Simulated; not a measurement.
# C₃H₂N₂: one molecule under many settings, part 2 of 2

Gaussian basis; the settings change from run to run. Earlier steps stand in the parts before.

### 7 CAM-B3LYP/6-31G*

This run has charge +1, multiplicity 2, restricted open-shell orbitals, atoms shaken by 0.15 Å, density fitting with def2-universal-jkfit, a point charge of -1.00 e beside it, the search for lower states set to full.

Input file in.yaml:

```yaml
crystal:
  periodic: [false, false, false]
  atoms:
    - {symbol: N, position_ang: [-0.653729, -2.255732, 0.607551]}
    - {symbol: C, position_ang: [-0.266962, -1.027027, 0.438972]}
    - {symbol: C, position_ang: [-0.143902, 0.426294, 0.287386]}
    - {symbol: C, position_ang: [0.473592, 0.862745, -0.845954]}
    - {symbol: N, position_ang: [1.425014, 1.020002, -2.032985]}
    - {symbol: H, position_ang: [0.634306, 0.693420, 0.930883]}
    - {symbol: H, position_ang: [-1.276399, 0.753683, 0.337940]}
basis:
  gaussian: {orbitals: "6-31G*", fitting: {mean_field: def2-universal-jkfit}, point_charges: [{charge: -1.00, position_ang: [5.251, 0.357, -0.050]}]}
total_charge: 1
magnetization: {spin_polarized: false, initial_magnetization: 1}
hamiltonian: {xc: {name: CAM-B3LYP}}
scf: {lower_state_search: full}
output: {forces: true}
```

The run is started by

```console
$ dft run in.yaml --threads 4 --pin off --events-out ev --progress --plain --max-ram 10444MiB
```

What it wrote:

```text
Functional definition: CAM-B3LYP
  name "CAM-B3LYP"
  cite "Yanai, Tew & Handy, Chem. Phys. Lett. 393, 51 (2004) doi:10.1016/j.cplett.2004.06.011"
  cite "Iikura, Tsuneda, Yanai & Hirao, J. Chem. Phys. 115, 3540 (2001) doi:10.1063/1.1383587"
  cite "Becke, Phys. Rev. A 38, 3098 (1988) doi:10.1103/PhysRevA.38.3098"
  cite "Lee, Yang & Parr, Phys. Rev. B 37, 785 (1988) doi:10.1103/PhysRevB.37.785"
  cite "Vosko, Wilk & Nusair, Can. J. Phys. 58, 1200 (1980) doi:10.1139/p80-159"
  parameter alpha = 0.19
  parameter beta = 0.46
  parameter omega = 0.33/bohr
  parameter ac = 0.81
  # Exact exchange under (alpha + beta erf(omega r))/r, Becke's under what is left of 1/r.
  exchange = (1 - alpha - beta)*b88_x + beta*b88_x_sr(omega) + alpha*exact_x + beta*exact_x_lr(omega)
  correlation = (1 - ac)*vwn5_c + ac*lyp_c
415 factors; integrals over basis functions are off by at most 9.3e-2 eV
415 factors; integrals over basis functions are off by at most 5.0e-7 eV
mean field evaluation 1: about -6098.4745 eV, gradient 5.2e1 eV
mean field evaluation 2: about -6098.4758 eV, gradient 5.2e1 eV
mean field evaluation 4: about -6102.1264 eV, gradient 3.0e1 eV
mean field evaluation 8: about -6104.7557 eV, gradient 1.2e0 eV
mean field evaluation 16: about -6104.7671 eV, gradient 3.2e-2 eV
mean field evaluation 32: about -6104.7675 eV, gradient 2.2e-5 eV
mean field evaluation 64: about -6103.2852 eV, gradient 6.3e0 eV
mean field evaluation 96: about -5945.7758 eV, gradient 1.2e2 eV
mean field evaluation 128: about -6104.7675 eV, gradient 1.8e-3 eV
mean field evaluation 160: about -6104.7675 eV, gradient 5.9e-3 eV
mean field evaluation 192: about -6086.6660 eV, gradient 8.4e1 eV
mean field evaluation 224: about -6104.7675 eV, gradient 6.3e-3 eV
mean field evaluation 256: about -6104.7673 eV, gradient 3.1e-2 eV
mean field -6104.76753802 eV, -224.3460690620 hartree, gradient 5.9e-6 eV, S^2 0.750000; 10 other end points of the search recorded, 0 dependent functions left out
the calculation of the forces begins
reference -6104.76762502 eV, -224.3460722594 hartree; 17, 16 occupied and 62, 63 virtual orbitals, 415 factors
Total energy: -6104.76762502 eV, -224.3460722594 hartree
Atom 0 at    -0.653729    -2.255732     0.607551 Å, force     3.680724    11.225836    -1.531120 eV/Å
Atom 1 at    -0.266962    -1.027027     0.438972 Å, force    -3.559243   -11.708053     1.304520 eV/Å
Atom 2 at    -0.143902     0.426294     0.287386 Å, force    -4.690786    -2.255084    -0.740863 eV/Å
Atom 3 at     0.473592     0.862745    -0.845954 Å, force     8.184894     1.420773   -10.824222 eV/Å
Atom 4 at     1.425014     1.020002    -2.032985 Å, force    -6.718649    -0.954038     8.460345 eV/Å
Atom 5 at     0.634306     0.693420     0.930883 Å, force     1.516002     1.600885     2.710510 eV/Å
Atom 6 at    -1.276399     0.753683     0.337940 Å, force     2.200556     0.598177     0.677487 eV/Å
Dipole moment:     0.265565     1.149424    -0.084418 e Å
```

Wall time 7 s (4 threads of Arm Neoverse V1, shared host).

Largest force 13.645 eV/Å.

### 8 r2SCAN0/cc-pVTZ

This run has unrestricted orbitals, D3(BJ) dispersion.

Input file in.yaml:

```yaml
crystal:
  periodic: [false, false, false]
  atoms:
    - {symbol: N, position_ang: [-0.585513, -2.221524, 0.657657]}
    - {symbol: C, position_ang: [-0.391036, -1.105500, 0.475461]}
    - {symbol: C, position_ang: [-0.162591, 0.319831, 0.272455]}
    - {symbol: C, position_ang: [0.648097, 0.599815, -0.906256]}
    - {symbol: N, position_ang: [1.284279, 0.846981, -1.828594]}
    - {symbol: H, position_ang: [0.333967, 0.733071, 1.155917]}
    - {symbol: H, position_ang: [-1.127204, 0.827317, 0.173349]}
basis:
  gaussian: {orbitals: cc-pVTZ}
magnetization: {spin_polarized: true, initial_magnetization: 0}
hamiltonian: {xc: {name: r2SCAN0}, dispersion: d3bj}
```

The command is unchanged.

What it wrote:

```text
Warning: the engine holds no damping parameters fitted to this dispersion correction and functional, so the run takes those fitted to r2scan0 beside the three-body term, which d3bj leaves out (hamiltonian.dispersion, under Limitations)
Functional definition: r2SCAN0
  name "r2SCAN0"
  cite "Bursch, Neugebauer, Ehlert & Grimme, J. Chem. Phys. 156, 134105 (2022) doi:10.1063/5.0086040"
  cite "Furness, Kaplan, Ning, Perdew & Sun, J. Phys. Chem. Lett. 11, 8208 (2020) doi:10.1021/acs.jpclett.0c02405"
  cite "Furness, Kaplan, Ning, Perdew & Sun, J. Phys. Chem. Lett. 11, 9248 (2020) doi:10.1021/acs.jpclett.0c03077"
  parent r2scan
  parameter a = 0.25
  parameter k0 = 0.174
  parameter k1 = 0.065
  parameter a1 = 4.9479
  exchange = (1 - a)*r2scan_x(k0 = k0, k1 = k1, a1 = a1) + a*exact_x
  correlation = r2scan_c
995 factors; their error is unknown
mean field evaluation 1: about -6114.0235 eV, gradient 3.8e1 eV
mean field evaluation 2: about -6105.4458 eV, gradient 5.8e1 eV
mean field evaluation 4: about -6119.5601 eV, gradient 1.1e0 eV
mean field evaluation 8: about -6119.5734 eV, gradient 2.4e-2 eV
mean field evaluation 16: about -6119.5716 eV, gradient 1.4e-5 eV
mean field -6119.57158913 eV, -224.8901079059 hartree, gradient 1.5e-5 eV, S^2 0.000000; 0 other end points of the search recorded, 0 dependent functions left out
reference -6119.57159590 eV, -224.8901081546 hartree; 17, 17 occupied and 161, 161 virtual orbitals, 995 factors
Total energy: -6119.61289101 eV, -224.8916257219 hartree
```

Wall time 4 s (4 threads of Arm Neoverse V1, shared host); peak memory 0.46 GiB.

⟨S²⟩ 0.000.

### 9 r2SCAN/aug-pcseg-2

Set apart from the defaults: charge +1, multiplicity 2, atoms shaken by 0.03 Å, rVV10 dispersion, relativity set to none.

Input file in.yaml:

```yaml
crystal:
  periodic: [false, false, false]
  atoms:
    - {symbol: N, position_ang: [-0.537171, -2.209137, 0.605968]}
    - {symbol: C, position_ang: [-0.426355, -1.085578, 0.546181]}
    - {symbol: C, position_ang: [-0.126199, 0.350312, 0.253291]}
    - {symbol: C, position_ang: [0.624433, 0.585203, -0.918695]}
    - {symbol: N, position_ang: [1.282188, 0.867862, -1.852847]}
    - {symbol: H, position_ang: [0.367459, 0.699557, 1.167689]}
    - {symbol: H, position_ang: [-1.182281, 0.837216, 0.201025]}
basis:
  gaussian: {orbitals: aug-pcseg-2}
total_charge: 1
magnetization: {spin_polarized: true, initial_magnetization: 1}
hamiltonian: {xc: {name: r2SCAN}, dispersion: rvv10, pseudopotentials: {relativity: none}}
output: {forces: true}
```

Launched as before.

What it wrote:

```text
Functional definition: r2SCAN+rVV10
  name "r2SCAN+rVV10"
  cite "Furness, Kaplan, Ning, Perdew & Sun, J. Phys. Chem. Lett. 11, 8208 (2020) doi:10.1021/acs.jpclett.0c02405"
  cite "Furness, Kaplan, Ning, Perdew & Sun, J. Phys. Chem. Lett. 11, 9248 (2020) doi:10.1021/acs.jpclett.0c03077"
  cite "Vydrov & Van Voorhis, J. Chem. Phys. 133, 244103 (2010) doi:10.1063/1.3521275"
  cite "Sabatini, Gorni & de Gironcoli, Phys. Rev. B 87, 041108(R) (2013) doi:10.1103/PhysRevB.87.041108"
  cite "Ning et al., Phys. Rev. B 106, 075422 (2022) doi:10.1103/PhysRevB.106.075422"
  parent "r2scan"
  parameter k0 = 0.174
  parameter k1 = 0.065
  parameter a1 = 4.9479
  exchange = r2scan_x(k0 = k0, k1 = k1, a1 = a1)
  correlation = r2scan_c + rvv10(11.95, 0.0093)
1090 factors; their error is unknown
mean field evaluation 1: about -6097.3532 eV, gradient 4.7e1 eV
mean field evaluation 2: about -6079.7492 eV, gradient 6.8e1 eV
mean field evaluation 4: about -6105.6587 eV, gradient 1.3e1 eV
mean field evaluation 8: about -6106.9667 eV, gradient 2.0e0 eV
mean field evaluation 16: about -6107.0031 eV, gradient 7.0e-2 eV
mean field evaluation 32: about -6106.9324 eV, gradient 2.3e-4 eV
mean field evaluation 64: about -6106.8950 eV, gradient 2.3e0 eV
mean field -6106.93242427 eV, -224.4256271644 hartree, gradient 1.0e-5 eV, S^2 0.757431; 10 other end points of the search recorded, 0 dependent functions left out
the calculation of the forces begins
reference -6106.93243805 eV, -224.4256276710 hartree; 17, 16 occupied and 259, 260 virtual orbitals, 1090 factors
Total energy: -6106.93243805 eV, -224.4256276710 hartree
Atom 0 at    -0.537171    -2.209137     0.605968 Å, force    -0.713646    -5.249340     0.668043 eV/Å
Atom 1 at    -0.426355    -1.085578     0.546181 Å, force     1.124805     6.389694    -1.488416 eV/Å
Atom 2 at    -0.126199     0.350312     0.253291 Å, force    -1.871542    -2.235271     0.790479 eV/Å
Atom 3 at     0.624433     0.585203    -0.918695 Å, force     0.089096     0.311753    -0.108975 eV/Å
Atom 4 at     1.282188     0.867862    -1.852847 Å, force     0.070304    -0.012430    -0.176779 eV/Å
Atom 5 at     0.367459     0.699557     1.167689 Å, force     0.055513     0.825204     0.195416 eV/Å
Atom 6 at    -1.182281     0.837216     0.201025 Å, force     1.245471    -0.029611     0.120230 eV/Å
Dipole moment:    -0.282594     0.622762     0.421767 e Å
```

Run time: 56 s. Hardware: 4 threads of Arm Neoverse V1, shared host; peak memory 1.2 GiB.

Largest force 6.656 eV/Å, ⟨S²⟩ 0.757.

### 10 PBE0/aug-cc-pVDZ

This run has charge +1, multiplicity 2, D3(BJ) dispersion, high accuracy.

Input file in.yaml:

```yaml
crystal:
  periodic: [false, false, false]
  atoms:
    - {symbol: N, position_ang: [-0.585513, -2.221524, 0.657657]}
    - {symbol: C, position_ang: [-0.391036, -1.105500, 0.475461]}
    - {symbol: C, position_ang: [-0.162591, 0.319831, 0.272455]}
    - {symbol: C, position_ang: [0.648097, 0.599815, -0.906256]}
    - {symbol: N, position_ang: [1.284279, 0.846981, -1.828594]}
    - {symbol: H, position_ang: [0.333967, 0.733071, 1.155917]}
    - {symbol: H, position_ang: [-1.127204, 0.827317, 0.173349]}
basis:
  gaussian: {orbitals: aug-cc-pVDZ}
total_charge: 1
magnetization: {spin_polarized: true, initial_magnetization: 1}
hamiltonian: {xc: {name: PBE0}, dispersion: d3bj}
accuracy: high
output: {forces: true}
```

Same command.

What it wrote:

```text
Functional definition: PBE0
  name "PBE0"
  cite "Adamo & Barone, J. Chem. Phys. 110, 6158 (1999) doi:10.1063/1.478522"
  cite "Perdew, Burke & Ernzerhof, Phys. Rev. Lett. 77, 3865 (1996) doi:10.1103/PhysRevLett.77.3865"
  parent pbe
  parameter a = 0.25
  parameter kappa = 0.804
  parameter beta = 0.06672455060314922
  exchange = (1 - a)*pbe_x(kappa = kappa, mu = beta*pi^2/3) + a*exact_x
  correlation = pbe_c(beta = beta)
2514 factors; integrals over basis functions are off by at most 3.2e-9 eV
mean field evaluation 1: about -6096.8398 eV, gradient 3.6e1 eV
mean field evaluation 2: about -6097.5464 eV, gradient 3.5e1 eV
mean field evaluation 4: about -6102.8824 eV, gradient 1.2e0 eV
mean field evaluation 8: about -6103.0748 eV, gradient 3.1e-1 eV
mean field evaluation 16: about -6103.0756 eV, gradient 1.1e-3 eV
mean field evaluation 32: about -6103.0756 eV, gradient 6.4e-6 eV
mean field evaluation 64: about -6103.0717 eV, gradient 5.3e-1 eV
mean field -6103.07555068 eV, -224.2838896744 hartree, gradient 7.2e-8 eV, S^2 0.759513; 6 other end points of the search recorded, 0 dependent functions left out
the calculation of the forces begins
reference -6103.07555655 eV, -224.2838898901 hartree; 17, 16 occupied and 116, 117 virtual orbitals, 2514 factors
Total energy: -6103.18894792 eV, -224.2880569461 hartree
Atom 0 at    -0.585513    -2.221524     0.657657 Å, force    -0.721053    -4.078460     0.681174 eV/Å
Atom 1 at    -0.391036    -1.105500     0.475461 Å, force     0.714229     4.751057    -0.606480 eV/Å
Atom 2 at    -0.162591     0.319831     0.272455 Å, force     0.886770    -1.744432    -1.486074 eV/Å
Atom 3 at     0.648097     0.599815    -0.906256 Å, force    -2.698012    -0.848765     3.930751 eV/Å
Atom 4 at     1.284279     0.846981    -1.828594 Å, force     2.325832     0.921763    -3.370274 eV/Å
Atom 5 at     0.333967     0.733071     1.155917 Å, force     0.157430     0.472887     0.702041 eV/Å
Atom 6 at    -1.127204     0.827317     0.173349 Å, force    -0.665195     0.525950     0.148861 eV/Å
Dipole moment:    -0.278071     0.546986     0.465962 e Å
```

Run time: 14 s. Hardware: 4 threads of Arm Neoverse V1, shared host; peak memory 0.67 GiB.

Largest force 4.843 eV/Å, ⟨S²⟩ 0.760.

### 11 All runs side by side

```tsv
level	charge	multiplicity	geometry	functions	energy (eV)	time
revPBE0/STO-3G	0	1	shaken	27	-6026.834	0.35 s
RPA/aug-cc-pVDZ	0	3	relaxed	133	-6105.256	24 s
RPBE/def2-SVPD	0	1	shaken	116	-6117.258	0.7 s
BLYP/def2-mTZVP	1	2	scaled	101	-6103.822	6 s
r2SCANh/def2-mTZVPP	0	1	relaxed	115	-6120.017	1.5 s
CAM-B3LYP/6-31G*	1	2	shaken, point charge	79	-6104.768	7 s
r2SCAN0/cc-pVTZ	0	1	relaxed	178	-6119.613	4 s
r2SCAN/aug-pcseg-2	1	2	shaken	276	-6106.932	56 s
PBE0/aug-cc-pVDZ	1	2	relaxed	133	-6103.189	14 s
```

### 12 Results

What follows sums up all 2 parts.

| quantity | value |
| --- | --- |
| runs | 9 |
| quickest | revPBE0/STO-3G, 0.35 s |
| slowest | r2SCAN/aug-pcseg-2, 56 s |
| spread of total energies, same state and geometry | 0.4 eV |

Run time spans a factor of 159, from revPBE0/STO-3G to r2SCAN/aug-pcseg-2. The jobs differ in tasks and options as well as level. 
